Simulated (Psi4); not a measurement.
# S2O (Disulfur monoxide) at wB97X/def2-TZVP

Aim: the vertical ionisation energy of S2O (Disulfur monoxide) at wB97X/def2-TZVP, from 2 runs. 

Program for the calculation: Psi4 1.11.

**Experimental background.**

NIST CCCBDB quotes, for the gas: dipole moment 1.47 D.

How close the calculation comes is told below.

### 1 Starting point

S2O: 3 atoms, total charge 0, spin state singlet. SMILES: `O=S=S`. The shape is that of a PBE0-D4/def2-TZVP optimisation.

Bond lengths: O1–S2 1.453 Å, S2–S3 1.880 Å. Angles: O1–S2–S3 117.8°.

### 2 The energy at wB97X/def2-TZVP

input.inp

```
memory 1600 mb

molecule geom {
  O
  S 1 r2
  S 2 r3 1 a3

  r2 = 1.453022
  r3 = 1.87997
  a3 = 117.77776
  symmetry c1
}

set {
  reference            rks
  puream               true
  e_convergence        1e-09
  d_convergence        1e-08
  scf_type             pk
  dft_radial_points    99
  dft_spherical_points 590
}

e_tot, wfn = energy("wb97x/def2-TZVP", return_wfn=True)
oeprop(wfn, "WIBERG_LOWDIN_INDICES", "MAYER_INDICES", "MULLIKEN_CHARGES")
```

Command:

```sh
$ psi4 -i input.inp -o input.out -n 1
```

input.out:

```text
[...]
  Running in c1 symmetry.
[...]
  Nuclear repulsion =  142.341725159711871
[...]
  Multiplicity = 1
[...]
  Nalpha       = 20
  Nbeta        = 20
[...]
    Number of basis functions: 105
[...]
   @RKS iter   1:  -871.46283669994557   -3.98342e-02   6.44376e-03 ADIIS/DIIS
[...]
   @RKS iter  14:  -871.60908421884858   -5.68434e-13   2.75866e-09 DIIS
[...]
    Orbital Energies [Eh]
    ---------------------
    Doubly Occupied:
       1A    -89.000518     2A    -88.871300     3A    -19.240888
       4A     -8.172953     5A     -8.060388     6A     -6.134768
       7A     -6.132750     8A     -6.127777     9A     -6.020788
      10A     -6.019939    11A     -6.012944    12A     -1.221859
      13A     -0.952768    14A     -0.725456    15A     -0.573694
      16A     -0.572273    17A     -0.571507    18A     -0.413258
      19A     -0.410704    20A     -0.384992
[...]
  @RKS Final Energy:  -871.60908421884858
   => Energetics <=
    Nuclear Repulsion Energy =            142.3417251597118707
    One-Electron Energy =               -1485.7945609961991522
    Two-Electron Energy =                 517.2217316979579209
    DFT Exchange-Correlation Energy =     -45.3779800803191904
    Empirical Dispersion Energy =           0.0000000000000000
    VV10 Nonlocal Energy =                  0.0000000000000000
    Total Energy =                       -871.6090842188485794
[...]
 Multipole Moments:
 ------------------------------------------------------------------------------------
     Multipole            Electronic (a.u.)      Nuclear  (a.u.)        Total (a.u.)
 ------------------------------------------------------------------------------------
 L = 1.  Multiply by 2.5417464519 to convert [e a0] to [Debye]
 Dipole X            :         -0.1746074            0.0055860           -0.1690214
 Dipole Y            :         -0.5756662           -0.0127019           -0.5883681
 Dipole Z            :          0.0000000            0.0000000            0.0000000
 Magnitude           :                                                    0.6121644
[...]
  Mulliken Charges: (a.u.)
   Center  Symbol    Alpha    Beta     Spin     Total
       1     O     4.17807  4.17807  0.00000 -0.35613
       2     S     7.75469  7.75469  0.00000  0.49061
       3     S     8.06724  8.06724  0.00000 -0.13448
   Total alpha = 20.00000, Total beta = 20.00000, Total charge = -0.00000
  Mayer Bond Indices:
[...]
```

Run time: 9.9 s. Hardware: 1 thread of Intel Xeon 6975P-C (Granite Rapids), shared host; peak memory 0.77 GiB.

### 3 The doublet cation, same level

os2.xyz

```xyz
3
OS2
O      0.451630     1.204020     0.493170
S      0.529120    -0.205510     0.148940
S     -0.980740    -0.998510    -0.642110
```

run.py

```python
import psi4

psi4.set_memory(1600000000)
psi4.set_num_threads(1)
psi4.core.set_output_file('os2.out', False)

with open('os2.xyz') as f:
    atoms = ''.join(f.readlines()[2:])
geom = psi4.geometry('1 2\n' + atoms + 'symmetry c1\nno_reorient\nno_com')

psi4.set_options({
    'basis': 'def2-TZVP',
    'reference': 'uks',
    'puream': True,
    'e_convergence': 1e-09,
    'd_convergence': 1e-08,
    'scf_type': 'pk',
    'dft_radial_points': 99,
    'dft_spherical_points': 590,
    'maxiter': 100,
})

e_tot, wfn = psi4.energy('WB97X', return_wfn=True)
psi4.oeprop(wfn, 'LOWDIN_CHARGES', 'QUADRUPOLE', 'DIPOLE')
print('E =', round(e_tot, 9))
```

Command:

```sh
$ python run.py
```

os2.out:

```text
[...]
  Running in c1 symmetry.
[...]
  Nuclear repulsion =  142.341724241183584
[...]
  Multiplicity = 2
[...]
  Nalpha       = 20
  Nbeta        = 19
[...]
    Number of basis functions: 105
[...]
   @UKS iter   1:  -871.04109964753343    3.81903e-01   6.22674e-03 DIIS/ADIIS
[...]
   @UKS iter  23:  -871.22120724758702   -5.91172e-12   5.50960e-09 DIIS
[...]
   @S^2 Observed:                7.722067689E-01
[...]
    Orbital Energies [Eh]
    ---------------------
    Alpha Occupied:
       1A    -89.276454     2A    -89.208417     3A    -19.519424
       4A     -8.449921     5A     -8.392296     6A     -6.411307
       7A     -6.409688     8A     -6.404759     9A     -6.358735
      10A     -6.349522    11A     -6.347127    12A     -1.488602
      13A     -1.257610    14A     -1.010760    15A     -0.850688
      16A     -0.839571    17A     -0.829327    18A     -0.714081
      19A     -0.692694    20A     -0.676908
    Alpha Virtual:
      21A     -0.325936    22A     -0.177550    23A     -0.148199
      24A      0.015085    25A      0.037418    26A      0.052566
[...]
  @UKS Final Energy:  -871.22120724758702
   => Energetics <=
    Nuclear Repulsion Energy =            142.3417242411835844
    One-Electron Energy =               -1474.2238688475504205
    Two-Electron Energy =                 505.8767412548739344
    DFT Exchange-Correlation Energy =     -45.2158038960940871
    Empirical Dispersion Energy =           0.0000000000000000
    VV10 Nonlocal Energy =                  0.0000000000000000
    Total Energy =                       -871.2212072475870173
[...]
 Multipole Moments:
 ------------------------------------------------------------------------------------
     Multipole            Electronic (a.u.)      Nuclear  (a.u.)        Total (a.u.)
 ------------------------------------------------------------------------------------
 L = 1.  Multiply by 2.5417464519 to convert [e a0] to [Debye]
 Dipole X            :          6.3827905           -6.8273537           -0.4445633
 Dipole Y            :         16.7916380          -18.2021444           -1.4105064
 Dipole Z            :          6.9104010           -7.4556499           -0.5452488
 Magnitude           :                                                    1.5762174
 L = 2.  Multiply by 1.3450342976 to convert [e a0^2] to [Debye ang]
 Quadrupole XX       :        -92.7592338           76.7809650          -15.9782689
 Quadrupole XY       :        -63.6014943           65.2747811            1.6732868
[...]
```

The script printed:

```text
E = -871.221207248
```

Wall time 20 s (1 thread of Intel Xeon 6975P-C (Granite Rapids), shared host); peak memory 0.76 GiB.

### 4 Summary of results

At wB97X/def2-TZVP:

| quantity | value |
| --- | --- |
| singlet S2O: total energy | -871.60908 Eh |
| singlet S2O: dipole moment | 1.56 D |
| singlet S2O: HOMO energy | -10.48 eV |
| singlet S2O: LUMO energy | -1.84 eV |
| singlet S2O: HOMO–LUMO gap | 8.64 eV |
| doublet cation: total energy | -871.22121 Eh |
| doublet cation: HOMO energy (highest over α and β) | -18.33 eV |
| doublet cation: LUMO energy (lowest over α and β) | -10.63 eV |
| doublet cation: ⟨S²⟩ | 0.772 |
| vertical ionisation energy (to the doublet cation) | 10.555 eV |

What this shows: Removing an electron at fixed nuclei costs 10.55 eV (1018 kJ/mol). −ε(HOMO) before ionisation, 10.48 eV, is 0.08 eV below this ionisation energy. Mulliken charges (singlet S2O) run from -0.36 on O1 to +0.49 on S2; they depend strongly on the basis. At wB97X/def2-TZVP: The measured dipole moment is 1.47 D (NIST CCCBDB); the computed value is 0.09 D (6 %) too high.
